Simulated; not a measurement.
According to LDA (plane waves, PAW), ReB2 in the hexagonal phase (P6_3/mmc; Re on 2c, B on 4f) relaxes to a = 2.873 Å, c = 7.416 Å. Against the elements it lies at -0.46 eV/atom, with no fitted shifts.

Electronic character: metallic (no gap).

The bulk modulus is 360 GPa. The relaxed-ion elastic constants in GPa are C11 = 685, C12 = 176, C13 = 139, C33 = 1090, C44 = 287. The elastic constants imply a Debye temperature near 754 K. The highest mode at Γ lies at 803 cm^-1.

Measured, for comparison: ΔH_f (eV/atom) -0.22 [room temperature; 298 K; as given in Amanda Wang, Ryan Kingsbury, Matthew McDermott et al., Scientific Reports (2021), doi:10.1038/s41598-021-94550-5] against -0.46. The calculation is for a static lattice.

The first step of the workflow began from a Materials Project structure, measured or hypothetical; the Crystallography Open Database files this formula in space group No. 194, but the cells were not matched. Whether it is the stable phase at ambient conditions was not checked. Symmetry was held in the LDA relaxation; of distortions, only those at the zone centre were tested. The run is not spin-polarised. As this level gives no gap, shear constants depend on the k-mesh and smearing (Fermi–Dirac, 0.1 eV here). As this level gives no gap, phonon frequencies hold no LO–TO term and depend on the k-mesh and smearing (Fermi–Dirac, 0.1 eV here). The references are the lowest solids computed at this level, not always the standard phases. Scalar-relativistic: spin–orbit coupling is off unless named, which matters more the heavier the elements.

Potentials: the later of the program's two PAW sets.
